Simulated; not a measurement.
**BNH (quartet): one geometry, many settings at scale of all distances = 1.285**

What do other methods and options give for BNH (quartet) at this geometry, and how long do they take?

The runs use an electronic-structure code, Gaussian basis; the settings change from run to run.

19 further runs of the same task are left out: 1 for a known fault of the program, 14 that didn't finish, 4 set aside as unsound or not needed.

## (1) The geometry

The geometry derives from a PBE0/def2-TZVP stationary point (not a proven minimum). All distances are scaled together.

3 atoms, charge 0, spin multiplicity 4.

Atoms are counted from 1 here; the program's logs count them from 0.

No contacts short enough for the rule that draws bonds.

## (2) CCSD(T) on UHF/6-31G

in.yaml reads:

```yaml
crystal:
  periodic: [false, false, false]
  atoms:
    - {symbol: B, position_ang: [0.000000, 0.102481, 1.109951]}
    - {symbol: N, position_ang: [0.000000, -0.151138, -0.755486]}
    - {symbol: H, position_ang: [0.000000, 1.001073, -1.406649]}
basis:
  gaussian: {orbitals: 6-31G}
magnetization: {spin_polarized: true, initial_magnetization: 3}
correlation: {method: ccsd_t, electrons: all}
scf: {omitted_lower_state_checks: [cluster_reference]}
```

Started as:

```
dft run in.yaml --threads 1 --pin off --events-out ev --progress --plain --max-ram 2393MiB
```

Log:

```text
Functional definition: HF
  name "HF"
  cite "Fock, Z. Phys. 61, 126 (1930) doi:10.1007/BF01340294"
  parent pbe
  exchange = exact_x
  correlation = 0
these checks for a lower state are left out or cut short: cluster_reference
290 factors; integrals over basis functions are off by at most 2.5e-4 eV
mean field evaluation 1: about -2158.7511 eV, gradient 8.9e0 eV
mean field evaluation 2: about -2158.7556 eV, gradient 8.9e0 eV
mean field evaluation 4: about -2160.6939 eV, gradient 3.3e0 eV
mean field evaluation 8: about -2161.2826 eV, gradient 5.0e-1 eV
mean field evaluation 16: about -2161.3005 eV, gradient 2.9e-6 eV
mean field evaluation 32: about -2161.3016 eV, gradient 1.4e-3 eV
mean field evaluation 64: about -2161.3013 eV, gradient 1.5e-2 eV
mean field evaluation 96: about -2161.2960 eV, gradient 2.5e-4 eV
mean field -2161.30157193 eV, -79.4263677855 hartree, gradient 8.6e-9 eV, S^2 3.921164; 9 other end points of the search recorded, 0 dependent functions left out
reference -2161.30157193 eV, -79.4263677855 hartree; 8, 5 occupied and 12, 15 virtual orbitals, 290 factors
second order -2.79134038 eV of doubles, -0.00000000 eV of singles
cycle   1  -3.21416557 eV  change   -4.2e-1 eV  update   8.6e-2
cycle   2  -3.63978577 eV  change   -4.3e-1 eV  update   5.0e-2
cycle   3  -3.76168409 eV  change   -1.2e-1 eV  update   2.5e-2
cycle   4  -3.78543519 eV  change   -2.4e-2 eV  update   1.3e-2
cycle   5  -3.80210066 eV  change   -1.7e-2 eV  update   7.8e-3
cycle   6  -3.80645387 eV  change   -4.4e-3 eV  update   5.2e-3
cycle   7  -3.80802501 eV  change   -1.6e-3 eV  update   4.1e-3
cycle   8  -3.81011552 eV  change   -2.1e-3 eV  update   3.6e-3
cycle   9  -3.80990201 eV  change    2.1e-4 eV  update   3.5e-3
cycle  10  -3.81091101 eV  change   -1.0e-3 eV  update   3.4e-3
cycle  11  -3.81372411 eV  change   -2.8e-3 eV  update   3.3e-3
cycle  12  -3.81970435 eV  change   -6.0e-3 eV  update   3.1e-3
cycle  13  -3.82548950 eV  change   -5.8e-3 eV  update   2.7e-3
cycle  14  -3.82634392 eV  change   -8.5e-4 eV  update   1.9e-3
cycle  15  -3.83007809 eV  change   -3.7e-3 eV  update   1.5e-3
cycle  16  -3.83273249 eV  change   -2.7e-3 eV  update   9.8e-4
cycle  17  -3.83400499 eV  change   -1.3e-3 eV  update   6.2e-4
cycle  18  -3.83422643 eV  change   -2.2e-4 eV  update   3.6e-4
cycle  19  -3.83388165 eV  change    3.4e-4 eV  update   1.9e-4
cycle  20  -3.83391524 eV  change   -3.4e-5 eV  update   9.7e-5
cycle  21  -3.83381918 eV  change    9.6e-5 eV  update   5.4e-5
cycle  22  -3.83381528 eV  change    3.9e-6 eV  update   2.6e-5
cycle  23  -3.83378651 eV  change    2.9e-5 eV  update   1.4e-5
cycle  24  -3.83378363 eV  change    2.9e-6 eV  update   7.5e-6
perturbative correction -0.10497364 eV, -0.0038577100 hartree
Total energy: -2165.24032919 eV, -79.5711144453 hartree
Checks for a lower state left out: cluster_reference
```

Run time: 0.3 s. Hardware: 1 thread of AMD EPYC 9R45, shared host.

From the report: ⟨S²⟩ of the determinant 3.921 (pure quartet: 3.75); correlation -3.9388 eV; T1 0.121; largest double amplitude 0.08.

## (3) BCCD(T) on ROHF/def2-SVPD

in.yaml reads:

```yaml
crystal:
  periodic: [false, false, false]
  atoms:
    - {symbol: B, position_ang: [0.000000, 0.102481, 1.109951]}
    - {symbol: N, position_ang: [0.000000, -0.151138, -0.755486]}
    - {symbol: H, position_ang: [0.000000, 1.001073, -1.406649]}
basis:
  gaussian: {orbitals: def2-SVPD}
magnetization: {spin_polarized: false, initial_magnetization: 3}
correlation: {method: bccd_t, electrons: valence}
```

Same command.

Log:

```text
Functional definition: HF
  name "HF"
  cite "Fock, Z. Phys. 61, 126 (1930) doi:10.1007/BF01340294"
  parent pbe
  exchange = exact_x
  correlation = 0
474 factors; integrals over basis functions are off by at most 1.0e-3 eV
mean field evaluation 1: about -2158.1857 eV, gradient 8.9e0 eV
mean field evaluation 2: about -2158.1868 eV, gradient 8.9e0 eV
mean field evaluation 4: about -2159.4491 eV, gradient 1.6e0 eV
mean field evaluation 8: about -2159.5274 eV, gradient 9.4e-1 eV
mean field evaluation 16: about -2159.7893 eV, gradient 7.9e-4 eV
mean field evaluation 32: about -2159.4527 eV, gradient 7.7e-1 eV
mean field evaluation 64: about -2159.5074 eV, gradient 6.1e-1 eV
mean field evaluation 96: about -2159.2389 eV, gradient 2.1e0 eV
mean field evaluation 128: about -2159.7893 eV, gradient 5.5e-6 eV
mean field evaluation 160: about -2159.7758 eV, gradient 7.4e-2 eV
mean field evaluation 192: about -2159.7001 eV, gradient 1.7e0 eV
mean field evaluation 224: about -2156.4127 eV, gradient 7.2e0 eV
mean field evaluation 256: about -2150.9641 eV, gradient 2.8e1 eV
mean field evaluation 288: about -2157.7843 eV, gradient 9.9e0 eV
mean field evaluation 320: about -2157.7173 eV, gradient 2.6e-1 eV
mean field evaluation 352: about -2156.5435 eV, gradient 1.6e1 eV
mean field evaluation 384: about -2158.2408 eV, gradient 8.2e0 eV
mean field evaluation 416: about -2154.6047 eV, gradient 4.4e0 eV
mean field evaluation 448: about -2155.3087 eV, gradient 4.7e0 eV
mean field -2159.78930495 eV, -79.3707929992 hartree, gradient 2.3e-6 eV, S^2 3.750000; 12 other end points of the search recorded, 0 dependent functions left out
mean field evaluation 480: about -2160.1634 eV, gradient 3.1e-1 eV
mean field evaluation 512: about -2160.1769 eV, gradient 2.6e-2 eV
mean field evaluation 544: about -2160.1745 eV, gradient 4.6e-1 eV
determinant -2159.78930495 eV, -79.3707929992 hartree, with singles and doubles -2165.98226529 eV, -79.5983800940 hartree
determinant -2159.75023801 eV, -79.3693573156 hartree, with singles and doubles -2165.89379974 eV, -79.5951290449 hartree
determinant -2158.18454291 eV, -79.3118190818 hartree, with singles and doubles -2164.22523786 eV, -79.5338105267 hartree
determinant -2157.71968853 eV, -79.2947359984 hartree, with singles and doubles -2163.60002548 eV, -79.5108343955 hartree
determinant -2159.78930495 eV, -79.3707929992 hartree, with singles and doubles -2166.01080616 eV, -79.5994289515 hartree
determinant -2159.75023801 eV, -79.3693573156 hartree, with singles and doubles -2165.92186380 eV, -79.5961603799 hartree
mean field evaluation 576: about -2159.7886 eV, gradient 1.6e-1 eV
2 core orbitals not correlated: weight in the atoms' cores, before any rotation towards them, 1.000 or more for the frozen orbitals, at most 0.000 for the correlated occupied ones
reference -2159.78930495 eV, -79.3707929992 hartree; 6, 3 occupied and 40, 43 virtual orbitals, 474 factors
second order -5.25040643 eV of doubles, -0.12421147 eV of singles
cycle   1  -6.21771372 eV  change    3.8e-3 eV  update   2.8e-2
cycle   2  -6.22729174 eV  change   -9.6e-3 eV  update   1.1e-2
cycle   3  -6.22447604 eV  change    2.8e-3 eV  update   6.6e-3
cycle   4  -6.22077812 eV  change    3.7e-3 eV  update   4.2e-3
cycle   5  -6.22435415 eV  change   -3.6e-3 eV  update   2.6e-3
cycle   6  -6.22510013 eV  change   -7.5e-4 eV  update   1.5e-3
cycle   7  -6.22542145 eV  change   -3.2e-4 eV  update   8.4e-4
cycle   8  -6.22577600 eV  change   -3.5e-4 eV  update   4.4e-4
cycle   9  -6.22571140 eV  change    6.5e-5 eV  update   1.8e-4
cycle  10  -6.22570210 eV  change    9.3e-6 eV  update   7.8e-5
cycle  11  -6.22571080 eV  change   -8.7e-6 eV  update   3.7e-5
cycle  12  -6.22568846 eV  change    2.2e-5 eV  update   1.8e-5
cycle  13  -6.22569145 eV  change   -3.0e-6 eV  update   7.8e-6
cycle  14  -6.22569358 eV  change   -2.1e-6 eV  update   3.8e-6
perturbative correction -0.27567330 eV, -0.0101308070 hartree
Total energy: -2166.29067184 eV, -79.6097138256 hartree
```

It took 2.6 s on 1 thread of AMD EPYC 9R45, shared host.

From the report: correlation -6.5014 eV; largest double amplitude 0.06.

## (4) CCSDT on ROHF/def2-mTZVP

Changes to in.yaml since step 3:

```diff
@@ -7,4 +7,5 @@
 basis:
-  gaussian: {orbitals: def2-SVPD}
+  gaussian: {orbitals: def2-mTZVP}
 magnetization: {spin_polarized: false, initial_magnetization: 3}
-correlation: {method: bccd_t, electrons: valence}
+correlation: {method: ccsdt, electrons: outside_noble_gas}
+output: {forces: true}
```

Same command.

Log:

```text
Functional definition: HF
  name "HF"
  cite "Fock, Z. Phys. 61, 126 (1930) doi:10.1007/BF01340294"
  parent pbe
  exchange = exact_x
  correlation = 0
666 factors; integrals over basis functions are off by at most 1.7e-7 eV
mean field evaluation 1: about -2160.4355 eV, gradient 8.9e0 eV
mean field evaluation 2: about -2160.4381 eV, gradient 8.9e0 eV
mean field evaluation 4: about -2161.7849 eV, gradient 2.7e0 eV
mean field evaluation 8: about -2161.8481 eV, gradient 2.9e-1 eV
mean field evaluation 16: about -2162.0127 eV, gradient 1.8e-1 eV
mean field evaluation 32: about -2161.8513 eV, gradient 2.9e-1 eV
mean field evaluation 64: about -2161.8397 eV, gradient 1.8e-1 eV
mean field evaluation 96: about -2162.0129 eV, gradient 1.9e-1 eV
mean field evaluation 128: about -2162.0119 eV, gradient 9.1e-2 eV
mean field evaluation 160: about -2160.8617 eV, gradient 1.0e1 eV
mean field evaluation 192: about -2160.2234 eV, gradient 2.1e0 eV
mean field evaluation 224: about -2159.8115 eV, gradient 1.0e-3 eV
mean field evaluation 256: about -2161.7511 eV, gradient 4.1e-1 eV
mean field evaluation 288: about -2160.2871 eV, gradient 6.1e-2 eV
mean field evaluation 320: about -2159.6951 eV, gradient 1.1e1 eV
mean field evaluation 352: about -2158.7635 eV, gradient 5.4e0 eV
mean field evaluation 384: about -2159.6957 eV, gradient 1.6e0 eV
mean field evaluation 416: about -2155.3978 eV, gradient 1.9e1 eV
mean field evaluation 448: about -2155.6878 eV, gradient 2.0e-3 eV
mean field -2162.01410816 eV, -79.4525530091 hartree, gradient 1.2e-6 eV, S^2 3.750000; 12 other end points of the search recorded, 0 dependent functions left out
mean field evaluation 480: about -2162.4721 eV, gradient 1.1e-1 eV
mean field evaluation 512: about -2162.4727 eV, gradient 6.1e-2 eV
mean field evaluation 544: about -2162.4726 eV, gradient 4.8e-2 eV
determinant -2162.01410816 eV, -79.4525530091 hartree, with singles and doubles -2168.10048177 eV, -79.6762231136 hartree
determinant -2161.96432299 eV, -79.4507234379 hartree, with singles and doubles -2167.99724386 eV, -79.6724291904 hartree
determinant -2160.28720924 eV, -79.3890906442 hartree, with singles and doubles -2166.15495092 eV, -79.6047261738 hartree
determinant -2159.81150445 eV, -79.3716088159 hartree, with singles and doubles -2165.50481831 eV, -79.5808342409 hartree
determinant -2158.67280181 eV, -79.3297622655 hartree, with singles and doubles -2165.14533736 eV, -79.5676235597 hartree
determinant -2162.01410816 eV, -79.4525530091 hartree, with singles and doubles -2168.12573681 eV, -79.6771512194 hartree
determinant -2161.96432299 eV, -79.4507234379 hartree, with singles and doubles -2168.02471978 eV, -79.6734389120 hartree
determinant -2160.28720924 eV, -79.3890906442 hartree, with singles and doubles -2166.17044555 eV, -79.6052955910 hartree
determinant -2159.81150445 eV, -79.3716088159 hartree, with singles and doubles -2165.52507634 eV, -79.5815787099 hartree
determinant -2162.01410816 eV, -79.4525530091 hartree, with singles and doubles -2168.13280363 eV, -79.6774109203 hartree
determinant -2161.96432299 eV, -79.4507234379 hartree, with singles and doubles -2168.02917233 eV, -79.6736025403 hartree
mean field evaluation 576: about -2161.7401 eV, gradient 1.4e0 eV
mean field evaluation 608: about -2161.8323 eV, gradient 3.1e-1 eV
mean field evaluation 640: about -2161.8322 eV, gradient 3.6e-1 eV
2 core orbitals not correlated: weight in the atoms' cores, before any rotation towards them, 1.000 or more for the frozen orbitals, at most 0.000 for the correlated occupied ones
reference -2162.01410816 eV, -79.4525530091 hartree; 6, 3 occupied and 33, 36 virtual orbitals, 666 factors
second order -5.13876155 eV of doubles, -0.13373073 eV of singles
cycle   1  -5.62615374 eV  change   -3.5e-1 eV  update   9.5e-2
cycle   2  -6.02947714 eV  change   -4.0e-1 eV  update   5.5e-2
cycle   3  -6.36867664 eV  change   -3.4e-1 eV  update   4.1e-2
cycle   4  -6.36097354 eV  change    7.7e-3 eV  update   2.2e-2
cycle   5  -6.39207870 eV  change   -3.1e-2 eV  update   1.8e-2
cycle   6  -6.42146577 eV  change   -2.9e-2 eV  update   8.2e-3
cycle   7  -6.42352395 eV  change   -2.1e-3 eV  update   5.3e-3
cycle   8  -6.42361929 eV  change   -9.5e-5 eV  update   2.6e-3
cycle   9  -6.42493169 eV  change   -1.3e-3 eV  update   1.6e-3
cycle  10  -6.42491515 eV  change    1.7e-5 eV  update   7.8e-4
cycle  11  -6.42534303 eV  change   -4.3e-4 eV  update   4.9e-4
cycle  12  -6.42544774 eV  change   -1.0e-4 eV  update   3.0e-4
cycle  13  -6.42559404 eV  change   -1.5e-4 eV  update   1.8e-4
cycle  14  -6.42559799 eV  change   -3.9e-6 eV  update   1.2e-4
cycle  15  -6.42569326 eV  change   -9.5e-5 eV  update   7.8e-5
cycle  16  -6.42572796 eV  change   -3.5e-5 eV  update   5.2e-5
cycle  17  -6.42571909 eV  change    8.9e-6 eV  update   3.3e-5
cycle  18  -6.42572944 eV  change   -1.0e-5 eV  update   2.3e-5
cycle  19  -6.42573694 eV  change   -7.5e-6 eV  update   1.4e-5
cycle  20  -6.42574546 eV  change   -8.5e-6 eV  update   9.9e-6
cycle  21  -6.42575201 eV  change   -6.6e-6 eV  update   6.0e-6
cycle  22  -6.42575470 eV  change   -2.7e-6 eV  update   4.2e-6
cycle  23  -6.42575185 eV  change    2.8e-6 eV  update   2.7e-6
cycle  24  -6.42575128 eV  change    5.7e-7 eV  update   1.7e-6
cycle  25  -6.42575021 eV  change    1.1e-6 eV  update   1.1e-6
cycle  26  -6.42574954 eV  change    6.6e-7 eV  update   7.7e-7
cycle  27  -6.42574975 eV  change   -2.1e-7 eV  update   5.3e-7
cycle  28  -6.42574974 eV  change    1.0e-8 eV  update   3.7e-7
cycle  29  -6.42574970 eV  change    4.2e-8 eV  update   2.6e-7
cycle  30  -6.42574982 eV  change   -1.2e-7 eV  update   1.7e-7
cycle  31  -6.42574986 eV  change   -3.9e-8 eV  update   1.0e-7
cycle  32  -6.42574986 eV  change  -3.4e-10 eV  update   6.7e-8
cycle  33  -6.42574990 eV  change   -4.0e-8 eV  update   4.7e-8
cycle  34  -6.42574992 eV  change   -2.4e-8 eV  update   3.6e-8
cycle  35  -6.42574992 eV  change    1.1e-9 eV  update   2.8e-8
cycle  36  -6.42574993 eV  change   -3.4e-9 eV  update   2.5e-8
cycle  37  -6.42574994 eV  change   -1.2e-8 eV  update   2.2e-8
cycle  38  -6.42574994 eV  change   -2.7e-9 eV  update   2.0e-8
cycle   1  -6.42574981 eV  update   5.0e-8
cycle   2  -6.42574980 eV  change    9.7e-9 eV  update   1.8e-8
cycle   3  -6.42574978 eV  change    2.3e-8 eV  update   1.0e-8
the calculation of the forces begins
Total energy: -2168.43985794 eV, -79.6886949580 hartree
Atom 0 at     0.000000     0.102481     1.109951 Å, force     0.000000    -0.051550    -2.499912 eV/Å
Atom 1 at     0.000000    -0.151138    -0.755486 Å, force    -0.000000     3.452592     0.111031 eV/Å
Atom 2 at     0.000000     1.001073    -1.406649 Å, force     0.000000    -3.401042     2.388881 eV/Å
Dipole moment:    -0.000000     0.215313    -0.087608 e Å
```

It took 54 s on 1 thread of AMD EPYC 9R45, shared host; peak memory 0.92 GiB.

From the report: correlation -6.4257 eV; T1 0.063; largest double amplitude 0.08.

## (5) The runs in one table

```tsv
level	correlated	functions	energy (eV)	time
CCSD(T) on UHF/6-31G	all	20	-2165.2403	0.3 s
BCCD(T) on ROHF/def2-SVPD	valence	48	-2166.2907	2.6 s
CCSDT on ROHF/def2-mTZVP	outside noble gas	41	-2168.4399	54 s
```

## (6) Outcome

| quantity | value |
| --- | --- |
| runs | 3 |
| quickest | CCSD(T) on UHF/6-31G, 0.3 s |
| slowest | CCSDT on ROHF/def2-mTZVP, 54 s |

Total energies in different bases, with other cores or another treatment of relativity can't be set against each other. CCSDT on ROHF/def2-mTZVP took 180 times as long as CCSD(T) on UHF/6-31G; the jobs differ in more than the method.
